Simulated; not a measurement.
With PBE (plane waves, PAW), SnS in the orthorhombic phase (Pnma; Sn on 4c, S on 4c) relaxes to a = 11.457 Å, b = 4.024 Å, c = 4.452 Å. Sn has 3 nearest neighbours from 2.66 Å (trigonal pyramidal); S has 3 nearest neighbours from 2.66 Å (trigonal pyramidal). Against the elements it lies at -0.46 eV/atom, with no fitted shifts.

It is gapped at this level: 0.93 eV (indirect).

Measured, for comparison: gap (eV) 1.08 [compiled measured gap; temperature not stated; as given in Manish Kothakonda, Aaron D. Kaplan, Eric B. Isaacs et al., ACS Materials Au (2022), arXiv:2208.02841] against 0.93 (no spin–orbit coupling). The calculation is for a static lattice.

The cell was relaxed with PBE under the symmetry of its start. A crystal of weakly bound layers computed without a dispersion correction: the cell and the soft elastic constants depend strongly on that. The references are the lowest solids computed at this level, not always the standard phases. Spin–orbit coupling is left out wherever it is not named.

Potentials: the earlier of the program's two PAW sets.
